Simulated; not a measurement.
# CH4O (singlet): PBE, r2SCAN, PBE0, B3LYP, r2SCANh over a series of basis sets

Aim: see how these functionals change with the basis for CH4O (singlet), beside the wave-function levels in the same sets.

Method: all electrons in the functionals; program: unnamed code, Gaussian basis.

The runs, in order: PBE, r2SCAN, PBE0, B3LYP, r2SCANh, at STO-3G; 6-31G; 6-31G*; cc-pVDZ; cc-pVTZ; cc-pVQZ.

27 further runs of the same task are left out: 13 for a known fault of the program, 1 that didn't finish, 13 set aside as unsound or not needed.

## 1. The geometry

The geometry is an MP2(full)/6-31G* stationary point (not a proven minimum).

6 atoms, charge 0, spin multiplicity 1.

Atoms are counted from 1 here; the program's logs count them from 0.

Bond lengths: C1–O2 1.423 Å, C1–H3 1.090 Å, C1–H5 1.097 Å, C1–H6 1.097 Å, O2–H4 0.970 Å. Angles: O2–C1–H3 106.3°, O2–C1–H5 112.3°, O2–C1–H6 112.3°, H3–C1–H5 108.5°, H3–C1–H6 108.5°, H5–C1–H6 108.8°, C1–O2–H4 107.4°.

No dispersion term is added. B3LYP takes the VWN-RPA correlation.

## 2. PBE, STO-3G

Contents of in.yaml:

```yaml
crystal:
  periodic: [false, false, false]
  atoms:
    - {symbol: C, position_ang: [-0.026687, 0.728617, 0.000000]}
    - {symbol: O, position_ang: [-0.026687, -0.694323, 0.000000]}
    - {symbol: H, position_ang: [-1.072551, 1.034013, 0.000000]}
    - {symbol: H, position_ang: [0.898978, -0.984230, 0.000000]}
    - {symbol: H, position_ang: [0.457589, 1.144604, 0.891772]}
    - {symbol: H, position_ang: [0.457589, 1.144604, -0.891772]}
basis:
  gaussian: {orbitals: STO-3G}
hamiltonian: {xc: {name: PBE}}
output: {orbitals: {seedname: orbitals}}
```

The run is started by

```sh
> dft run in.yaml --threads 1 --pin off --events-out ev --progress --plain --max-ram 3020MiB --backend cpu
```

What it wrote, shortened:

```text
Functional definition: PBE
  name "PBE"
  cite "Perdew, Burke & Ernzerhof, Phys. Rev. Lett. 77, 3865 (1996) doi:10.1103/PhysRevLett.77.3865"
  parent pbe
[...]
194 factors; integrals over basis functions are off by at most 5.0e-5 eV
[...]
mean field -3102.93049293 eV, -114.0305923734 hartree, gradient 6.6e-5 eV, S^2 0.000000; 0 other end points of the search recorded, 0 dependent functions left out
reference -3102.93050966 eV, -114.0305929883 hartree; 9, 9 occupied and 5, 5 virtual orbitals, 194 factors
Total energy: -3102.93050966 eV, -114.0305929883 hartree
```

It took 0.24 s on 1 thread of AMD EPYC 7R13, shared host.

## 3. PBE, 6-31G

in.yaml: that of step 2 with these lines changed.

```diff
@@ -10,3 +10,3 @@
 basis:
-  gaussian: {orbitals: STO-3G}
+  gaussian: {orbitals: 6-31G}
 hamiltonian: {xc: {name: PBE}}
```

Same command.

What it wrote, shortened:

```text
Functional definition: PBE
  name "PBE"
  cite "Perdew, Burke & Ernzerhof, Phys. Rev. Lett. 77, 3865 (1996) doi:10.1103/PhysRevLett.77.3865"
  parent pbe
[...]
330 factors; integrals over basis functions are off by at most 2.8e-4 eV
[...]
mean field -3143.87039997 eV, -115.5351062069 hartree, gradient 2.0e-5 eV, S^2 0.000000; 0 other end points of the search recorded, 0 dependent functions left out
reference -3143.87041530 eV, -115.5351067704 hartree; 9, 9 occupied and 17, 17 virtual orbitals, 330 factors
Total energy: -3143.87041530 eV, -115.5351067704 hartree
```

Wall time 0.34 s (1 thread of AMD EPYC 7R13, shared host).

## 4. PBE, 6-31G*

in.yaml: that of step 3 with these lines changed.

```diff
@@ -10,3 +10,3 @@
 basis:
-  gaussian: {orbitals: 6-31G}
+  gaussian: {orbitals: "6-31G*"}
 hamiltonian: {xc: {name: PBE}}
```

Same command.

What it wrote, shortened:

```text
Functional definition: PBE
  name "PBE"
  cite "Perdew, Burke & Ernzerhof, Phys. Rev. Lett. 77, 3865 (1996) doi:10.1103/PhysRevLett.77.3865"
  parent pbe
[...]
486 factors; their error is unknown
[...]
mean field -3144.78640154 eV, -115.5687686439 hartree, gradient 7.2e-6 eV, S^2 0.000000; 0 other end points of the search recorded, 0 dependent functions left out
reference -3144.78641678 eV, -115.5687692038 hartree; 9, 9 occupied and 29, 29 virtual orbitals, 486 factors
Total energy: -3144.78641678 eV, -115.5687692038 hartree
```

Run time: 0.34 s. Hardware: 1 thread of AMD EPYC 7R13, shared host.

## 5. PBE, cc-pVDZ

in.yaml: that of step 4 with these lines changed.

```diff
@@ -10,3 +10,3 @@
 basis:
-  gaussian: {orbitals: "6-31G*"}
+  gaussian: {orbitals: cc-pVDZ}
 hamiltonian: {xc: {name: PBE}}
```

Launched as before.

What it wrote, shortened:

```text
Functional definition: PBE
  name "PBE"
  cite "Perdew, Burke & Ernzerhof, Phys. Rev. Lett. 77, 3865 (1996) doi:10.1103/PhysRevLett.77.3865"
  parent pbe
[...]
547 factors; their error is unknown
[...]
mean field -3145.02785168 eV, -115.5776417727 hartree, gradient 7.4e-5 eV, S^2 0.000000; 0 other end points of the search recorded, 0 dependent functions left out
reference -3145.02787341 eV, -115.5776425712 hartree; 9, 9 occupied and 39, 39 virtual orbitals, 547 factors
Total energy: -3145.02787341 eV, -115.5776425712 hartree
```

It took 0.39 s on 1 thread of AMD EPYC 7R13, shared host.

## 6. PBE, cc-pVTZ

in.yaml: that of step 5 with these lines changed.

```diff
@@ -10,3 +10,3 @@
 basis:
-  gaussian: {orbitals: cc-pVDZ}
+  gaussian: {orbitals: cc-pVTZ}
 hamiltonian: {xc: {name: PBE}}
```

Launched as before.

What it wrote, shortened:

```text
Functional definition: PBE
  name "PBE"
  cite "Perdew, Burke & Ernzerhof, Phys. Rev. Lett. 77, 3865 (1996) doi:10.1103/PhysRevLett.77.3865"
  parent pbe
[...]
571 factors; their error is unknown
[...]
mean field -3146.33062037 eV, -115.6255176390 hartree, gradient 3.2e-5 eV, S^2 0.000000; 0 other end points of the search recorded, 0 dependent functions left out
reference -3146.33064994 eV, -115.6255187257 hartree; 9, 9 occupied and 107, 107 virtual orbitals, 571 factors
Total energy: -3146.33064994 eV, -115.6255187257 hartree
```

It took 1.1 s on 1 thread of AMD EPYC 7R13, shared host.

## 7. PBE, cc-pVQZ

in.yaml: that of step 6 with these lines changed.

```diff
@@ -10,3 +10,3 @@
 basis:
-  gaussian: {orbitals: cc-pVTZ}
+  gaussian: {orbitals: cc-pVQZ}
 hamiltonian: {xc: {name: PBE}}
```

The run is started by

```sh
> dft run in.yaml --threads 5 --pin off --events-out ev --progress --plain --max-ram 90624MiB --backend cuda --devices 0, --max-vram 75GiB
```

What it wrote, shortened:

```text
Functional definition: PBE
  name "PBE"
  cite "Perdew, Burke & Ernzerhof, Phys. Rev. Lett. 77, 3865 (1996) doi:10.1103/PhysRevLett.77.3865"
  parent pbe
[...]
616 factors; their error is unknown
[...]
mean field -3146.65479201 eV, -115.6374307271 hartree, gradient 1.8e-5 eV, S^2 0.000000; 0 other end points of the search recorded, 0 dependent functions left out
reference -3146.65482637 eV, -115.6374319899 hartree; 9, 9 occupied and 221, 221 virtual orbitals, 616 factors
Total energy: -3146.65482637 eV, -115.6374319899 hartree
```

Wall time 1.1 s (1 × H100 with 5 threads of AMD EPYC 7R13, shared host); peak host memory 0.8 GiB.

## 8. r2SCAN, STO-3G

in.yaml: that of step 7 with these lines changed.

```diff
@@ -10,4 +10,3 @@
 basis:
-  gaussian: {orbitals: cc-pVQZ}
-hamiltonian: {xc: {name: PBE}}
-output: {orbitals: {seedname: orbitals}}
+  gaussian: {orbitals: STO-3G}
+hamiltonian: {xc: {name: r2SCAN}}
```

The run is started by

```sh
> dft run in.yaml --threads 1 --pin off --events-out ev --progress --plain --max-ram 3020MiB --backend cpu
```

What it wrote, shortened:

```text
Functional definition: r2SCAN
  name "r2SCAN"
  cite "Furness, Kaplan, Ning, Perdew & Sun, J. Phys. Chem. Lett. 11, 8208 (2020) doi:10.1021/acs.jpclett.0c02405"
  cite "Furness, Kaplan, Ning, Perdew & Sun, J. Phys. Chem. Lett. 11, 9248 (2020) doi:10.1021/acs.jpclett.0c03077"
  parent r2scan
[...]
194 factors; integrals over basis functions are off by at most 5.0e-5 eV
[...]
mean field -3105.45545050 eV, -114.1233828527 hartree, gradient 4.6e-5 eV, S^2 0.000000; 0 other end points of the search recorded, 0 dependent functions left out
reference -3105.45545473 eV, -114.1233830079 hartree; 9, 9 occupied and 5, 5 virtual orbitals, 194 factors
Total energy: -3105.45545473 eV, -114.1233830079 hartree
```

It took 0.48 s on 1 thread of AMD EPYC 7R13, shared host.

## 9. r2SCAN, 6-31G

in.yaml: that of step 8 with these lines changed.

```diff
@@ -10,3 +10,3 @@
 basis:
-  gaussian: {orbitals: STO-3G}
+  gaussian: {orbitals: 6-31G}
 hamiltonian: {xc: {name: r2SCAN}}
```

Launched as before.

What it wrote, shortened:

```text
Functional definition: r2SCAN
  name "r2SCAN"
  cite "Furness, Kaplan, Ning, Perdew & Sun, J. Phys. Chem. Lett. 11, 8208 (2020) doi:10.1021/acs.jpclett.0c02405"
  cite "Furness, Kaplan, Ning, Perdew & Sun, J. Phys. Chem. Lett. 11, 9248 (2020) doi:10.1021/acs.jpclett.0c03077"
  parent r2scan
[...]
330 factors; integrals over basis functions are off by at most 2.8e-4 eV
[...]
mean field -3145.82128781 eV, -115.6068000129 hartree, gradient 5.4e-5 eV, S^2 0.000000; 0 other end points of the search recorded, 0 dependent functions left out
reference -3145.82129245 eV, -115.6068001833 hartree; 9, 9 occupied and 17, 17 virtual orbitals, 330 factors
Total energy: -3145.82129245 eV, -115.6068001833 hartree
```

It took 0.58 s on 1 thread of AMD EPYC 7R13, shared host.

## 10. r2SCAN, 6-31G*

in.yaml: that of step 9 with these lines changed.

```diff
@@ -10,3 +10,3 @@
 basis:
-  gaussian: {orbitals: 6-31G}
+  gaussian: {orbitals: "6-31G*"}
 hamiltonian: {xc: {name: r2SCAN}}
```

Same command.

What it wrote, shortened:

```text
Functional definition: r2SCAN
  name "r2SCAN"
  cite "Furness, Kaplan, Ning, Perdew & Sun, J. Phys. Chem. Lett. 11, 8208 (2020) doi:10.1021/acs.jpclett.0c02405"
  cite "Furness, Kaplan, Ning, Perdew & Sun, J. Phys. Chem. Lett. 11, 9248 (2020) doi:10.1021/acs.jpclett.0c03077"
  parent r2scan
[...]
486 factors; their error is unknown
[...]
mean field -3146.75338815 eV, -115.6410540686 hartree, gradient 1.1e-5 eV, S^2 0.000000; 0 other end points of the search recorded, 0 dependent functions left out
reference -3146.75339279 eV, -115.6410542389 hartree; 9, 9 occupied and 29, 29 virtual orbitals, 486 factors
Total energy: -3146.75339279 eV, -115.6410542389 hartree
```

It took 0.7 s on 1 thread of AMD EPYC 7R13, shared host.

## 11. r2SCAN, cc-pVDZ

in.yaml: that of step 10 with these lines changed.

```diff
@@ -10,3 +10,3 @@
 basis:
-  gaussian: {orbitals: "6-31G*"}
+  gaussian: {orbitals: cc-pVDZ}
 hamiltonian: {xc: {name: r2SCAN}}
```

Launched as before.

What it wrote, shortened:

```text
Functional definition: r2SCAN
  name "r2SCAN"
  cite "Furness, Kaplan, Ning, Perdew & Sun, J. Phys. Chem. Lett. 11, 8208 (2020) doi:10.1021/acs.jpclett.0c02405"
  cite "Furness, Kaplan, Ning, Perdew & Sun, J. Phys. Chem. Lett. 11, 9248 (2020) doi:10.1021/acs.jpclett.0c03077"
  parent r2scan
[...]
547 factors; their error is unknown
[...]
mean field -3147.13813076 eV, -115.6551930986 hartree, gradient 6.2e-5 eV, S^2 0.000000; 0 other end points of the search recorded, 0 dependent functions left out
reference -3147.13813762 eV, -115.6551933506 hartree; 9, 9 occupied and 39, 39 virtual orbitals, 547 factors
Total energy: -3147.13813762 eV, -115.6551933506 hartree
```

Wall time 0.82 s (1 thread of AMD EPYC 7R13, shared host).

## 12. r2SCAN, cc-pVTZ

in.yaml: that of step 11 with these lines changed.

```diff
@@ -10,3 +10,4 @@
 basis:
-  gaussian: {orbitals: cc-pVDZ}
+  gaussian: {orbitals: cc-pVTZ}
 hamiltonian: {xc: {name: r2SCAN}}
+output: {forces: true}
```

Same command.

What it wrote, shortened:

```text
Functional definition: r2SCAN
  name "r2SCAN"
  cite "Furness, Kaplan, Ning, Perdew & Sun, J. Phys. Chem. Lett. 11, 8208 (2020) doi:10.1021/acs.jpclett.0c02405"
  cite "Furness, Kaplan, Ning, Perdew & Sun, J. Phys. Chem. Lett. 11, 9248 (2020) doi:10.1021/acs.jpclett.0c03077"
  parent r2scan
[...]
571 factors; their error is unknown
[...]
Atom 2 at    -1.072551     1.034013     0.000000 Å, force     0.021381     0.049207     0.000000 eV/Å
Atom 3 at     0.898978    -0.984230     0.000000 Å, force    -0.429152     0.114803    -0.000000 eV/Å
Atom 4 at     0.457589     1.144604     0.891772 Å, force    -0.017628     0.008010    -0.007198 eV/Å
Atom 5 at     0.457589     1.144604    -0.891772 Å, force    -0.017628     0.008010     0.007198 eV/Å
Dipole moment:     0.279651     0.180175     0.000000 e Å
```

Wall time 2.2 s (1 thread of AMD EPYC 7R13, shared host).

## 13. r2SCAN, cc-pVQZ

in.yaml: that of step 12 with these lines changed.

```diff
@@ -10,4 +10,3 @@
 basis:
-  gaussian: {orbitals: cc-pVTZ}
+  gaussian: {orbitals: cc-pVQZ}
 hamiltonian: {xc: {name: r2SCAN}}
-output: {forces: true}
```

The run is started by

```sh
> dft run in.yaml --threads 5 --pin off --events-out ev --progress --plain --max-ram 90624MiB --backend cuda --devices 0, --max-vram 75GiB
```

What it wrote, shortened:

```text
Functional definition: r2SCAN
  name "r2SCAN"
  cite "Furness, Kaplan, Ning, Perdew & Sun, J. Phys. Chem. Lett. 11, 8208 (2020) doi:10.1021/acs.jpclett.0c02405"
  cite "Furness, Kaplan, Ning, Perdew & Sun, J. Phys. Chem. Lett. 11, 9248 (2020) doi:10.1021/acs.jpclett.0c03077"
  parent r2scan
[...]
616 factors; their error is unknown
[...]
mean field -3148.64406325 eV, -115.7105350968 hartree, gradient 4.1e-5 eV, S^2 0.000000; 0 other end points of the search recorded, 0 dependent functions left out
reference -3148.64407284 eV, -115.7105354493 hartree; 9, 9 occupied and 221, 221 virtual orbitals, 616 factors
Total energy: -3148.64407284 eV, -115.7105354493 hartree
```

Run time: 1.1 s. Hardware: 1 × H100 with 5 threads of AMD EPYC 7R13, shared host; peak host memory 0.81 GiB.

## 14. PBE0, STO-3G

in.yaml: that of step 13 with these lines changed.

```diff
@@ -10,3 +10,4 @@
 basis:
-  gaussian: {orbitals: cc-pVQZ}
-hamiltonian: {xc: {name: r2SCAN}}
+  gaussian: {orbitals: STO-3G}
+hamiltonian: {xc: {name: PBE0}}
+output: {orbitals: {seedname: orbitals}}
```

The run is started by

```sh
> dft run in.yaml --threads 1 --pin off --events-out ev --progress --plain --max-ram 3020MiB --backend cpu
```

What it wrote, shortened:

```text
Functional definition: PBE0
  name "PBE0"
  cite "Adamo & Barone, J. Chem. Phys. 110, 6158 (1999) doi:10.1063/1.478522"
  cite "Perdew, Burke & Ernzerhof, Phys. Rev. Lett. 77, 3865 (1996) doi:10.1103/PhysRevLett.77.3865"
  parent pbe
[...]
194 factors; integrals over basis functions are off by at most 5.0e-5 eV
[...]
mean field -3103.73665897 eV, -114.0602184288 hartree, gradient 2.2e-5 eV, S^2 0.000000; 0 other end points of the search recorded, 0 dependent functions left out
reference -3103.73667157 eV, -114.0602188917 hartree; 9, 9 occupied and 5, 5 virtual orbitals, 194 factors
Total energy: -3103.73667157 eV, -114.0602188917 hartree
```

Run time: 0.25 s. Hardware: 1 thread of AMD EPYC 7R13, shared host.

## 15. PBE0, 6-31G

in.yaml: that of step 14 with these lines changed.

```diff
@@ -10,3 +10,3 @@
 basis:
-  gaussian: {orbitals: STO-3G}
+  gaussian: {orbitals: 6-31G}
 hamiltonian: {xc: {name: PBE0}}
```

The command is unchanged.

What it wrote, shortened:

```text
Functional definition: PBE0
  name "PBE0"
  cite "Adamo & Barone, J. Chem. Phys. 110, 6158 (1999) doi:10.1063/1.478522"
  cite "Perdew, Burke & Ernzerhof, Phys. Rev. Lett. 77, 3865 (1996) doi:10.1103/PhysRevLett.77.3865"
  parent pbe
[...]
330 factors; integrals over basis functions are off by at most 2.8e-4 eV
[...]
mean field -3144.06753165 eV, -115.5423506626 hartree, gradient 1.8e-5 eV, S^2 0.000000; 0 other end points of the search recorded, 0 dependent functions left out
reference -3144.06754301 eV, -115.5423510802 hartree; 9, 9 occupied and 17, 17 virtual orbitals, 330 factors
Total energy: -3144.06754301 eV, -115.5423510802 hartree
```

Wall time 0.3 s (1 thread of AMD EPYC 7R13, shared host).

## 16. PBE0, 6-31G*

in.yaml: that of step 15 with these lines changed.

```diff
@@ -10,3 +10,3 @@
 basis:
-  gaussian: {orbitals: 6-31G}
+  gaussian: {orbitals: "6-31G*"}
 hamiltonian: {xc: {name: PBE0}}
```

Same command.

What it wrote, shortened:

```text
Functional definition: PBE0
  name "PBE0"
  cite "Adamo & Barone, J. Chem. Phys. 110, 6158 (1999) doi:10.1063/1.478522"
  cite "Perdew, Burke & Ernzerhof, Phys. Rev. Lett. 77, 3865 (1996) doi:10.1103/PhysRevLett.77.3865"
  parent pbe
[...]
399 factors; integrals over basis functions are off by at most 7.1e-4 eV
[...]
mean field -3145.06517393 eV, -115.5790133402 hartree, gradient 1.1e-5 eV, S^2 0.000000; 0 other end points of the search recorded, 0 dependent functions left out
reference -3145.06518525 eV, -115.5790137564 hartree; 9, 9 occupied and 29, 29 virtual orbitals, 399 factors
Total energy: -3145.06518525 eV, -115.5790137564 hartree
```

Wall time 0.43 s (1 thread of AMD EPYC 7R13, shared host).

## 17. PBE0, cc-pVDZ

in.yaml: that of step 16 with these lines changed.

```diff
@@ -10,3 +10,3 @@
 basis:
-  gaussian: {orbitals: "6-31G*"}
+  gaussian: {orbitals: cc-pVDZ}
 hamiltonian: {xc: {name: PBE0}}
```

Launched as before.

What it wrote, shortened:

```text
Functional definition: PBE0
  name "PBE0"
  cite "Adamo & Barone, J. Chem. Phys. 110, 6158 (1999) doi:10.1063/1.478522"
  cite "Perdew, Burke & Ernzerhof, Phys. Rev. Lett. 77, 3865 (1996) doi:10.1103/PhysRevLett.77.3865"
  parent pbe
[...]
556 factors; their error is unknown
[...]
mean field -3145.36125304 eV, -115.5898940469 hartree, gradient 6.1e-5 eV, S^2 0.000000; 0 other end points of the search recorded, 0 dependent functions left out
reference -3145.36126971 eV, -115.5898946593 hartree; 9, 9 occupied and 39, 39 virtual orbitals, 556 factors
Total energy: -3145.36126971 eV, -115.5898946593 hartree
```

It took 0.43 s on 1 thread of AMD EPYC 7R13, shared host.

## 18. PBE0, cc-pVTZ

in.yaml: that of step 17 with these lines changed.

```diff
@@ -10,4 +10,4 @@
 basis:
-  gaussian: {orbitals: cc-pVDZ}
+  gaussian: {orbitals: cc-pVTZ}
 hamiltonian: {xc: {name: PBE0}}
-output: {orbitals: {seedname: orbitals}}
+output: {forces: true, orbitals: {seedname: orbitals}}
```

Launched as before.

What it wrote, shortened:

```text
Functional definition: PBE0
  name "PBE0"
  cite "Adamo & Barone, J. Chem. Phys. 110, 6158 (1999) doi:10.1063/1.478522"
  cite "Perdew, Burke & Ernzerhof, Phys. Rev. Lett. 77, 3865 (1996) doi:10.1103/PhysRevLett.77.3865"
  parent pbe
[...]
580 factors; their error is unknown
[...]
mean field -3146.54422350 eV, -115.6333674094 hartree, gradient 3.4e-5 eV, S^2 0.000000; 0 other end points of the search recorded, 0 dependent functions left out
[...]
Atom 2 at    -1.072551     1.034013     0.000000 Å, force     0.015917     0.064437     0.000000 eV/Å
Atom 3 at     0.898978    -0.984230     0.000000 Å, force    -0.591235     0.140590    -0.000000 eV/Å
Atom 4 at     0.457589     1.144604     0.891772 Å, force    -0.027139    -0.004802    -0.021629 eV/Å
Atom 5 at     0.457589     1.144604    -0.891772 Å, force    -0.027139    -0.004802     0.021629 eV/Å
Dipole moment:     0.283248     0.186515     0.000000 e Å
```

It took 1.5 s on 1 thread of AMD EPYC 7R13, shared host.

Orbitals, density, ELF and potential are computed afterwards from the orbital file.

Frontier orbitals at PBE0/cc-pVTZ, with the share of their density that lies nearest to each atom:

```tsv
orbital	energy (eV)	lies on
HOMO	-7.81	O2 68 %; H5, H6 about 10 % each; H4 6 %
LUMO	1.19	H4 44 %; H5, H6 about 15 % each; O2 12 %
```

ELF in a plane through or near 4 of the atoms.

Ten even steps from '0' (0.00) to '9' (1.00):
```
0000000000000000000000000000
0000000000000000000000000000
0000000000000000000000000000
0000000001200000000000000000
0000001478861001333210000000
0000003899983003666420000000
0000027999998226888631000000
0000027999998447778631000000
0000014799996476216641000000
0000001357865377568863100000
0000000012433455589997400000
0000000001355542369998400000
0000000001345531025775200000
0000000000133310001332000000
0000000000001000000000000000
0000000000000000000000000000
0000000000000000000000000000
0000000000000000000000000000
0000000000000000000000000000
0000000000000000000000000000
```
The map spans 8.4 Å across and 6.9 Å up, centred on the molecule. Atoms in the plane (x, y in Å): C1 (-0.4, 0.0), O2 (1.0, 0.5), H3 (-1.0, 0.9), H4 (1.6, -0.2).

log10 of the density (e/Å³) in the same plane.

Ten even steps from '0' (-4.0) to '9' (1.3):
```
0000000000000000000000000000
0000000000000000000000000000
0000000011111111111100000000
0000001122222222332211000000
0000012334444344444432100000
0000023345555445555543200000
0000123456666667777654310000
0000134567777678888754320000
0000134567788778998765421000
0000123456789978988765421000
0000123456778977778765421000
0000022345677776667765421000
0000012345566665555544310000
0000012234555554444433210000
0000001223444443322221100000
0000000122333332211110000000
0000000011122211100000000000
0000000000011100000000000000
0000000000000000000000000000
0000000000000000000000000000
```
The map spans 8.4 Å across and 6.9 Å up, centred on the molecule. Atoms in the plane (x, y in Å): C1 (-0.4, 0.0), O2 (1.0, 0.5), H3 (-1.0, 0.9), H4 (1.6, -0.2).

On the surface of density 0.002 e/bohr³ the electrostatic potential runs from -1.61 V near O2 to 2.07 V near H4.

## 19. PBE0, cc-pVQZ

in.yaml: that of step 18 with these lines changed.

```diff
@@ -10,4 +10,4 @@
 basis:
-  gaussian: {orbitals: cc-pVTZ}
+  gaussian: {orbitals: cc-pVQZ}
 hamiltonian: {xc: {name: PBE0}}
-output: {forces: true, orbitals: {seedname: orbitals}}
+output: {orbitals: {seedname: orbitals}}
```

The run is started by

```sh
> dft run in.yaml --threads 5 --pin off --events-out ev --progress --plain --max-ram 90624MiB --backend cuda --devices 0, --max-vram 75GiB
```

What it wrote, shortened:

```text
Functional definition: PBE0
  name "PBE0"
  cite "Adamo & Barone, J. Chem. Phys. 110, 6158 (1999) doi:10.1063/1.478522"
  cite "Perdew, Burke & Ernzerhof, Phys. Rev. Lett. 77, 3865 (1996) doi:10.1103/PhysRevLett.77.3865"
  parent pbe
[...]
627 factors; their error is unknown
[...]
mean field -3146.83967989 eV, -115.6442252314 hartree, gradient 2.1e-5 eV, S^2 0.000000; 0 other end points of the search recorded, 0 dependent functions left out
reference -3146.83970557 eV, -115.6442261752 hartree; 9, 9 occupied and 221, 221 virtual orbitals, 627 factors
Total energy: -3146.83970557 eV, -115.6442261752 hartree
```

Run time: 1.1 s. Hardware: 1 × H100 with 5 threads of AMD EPYC 7R13, shared host; peak host memory 0.83 GiB.

[end of part 1 of 2]
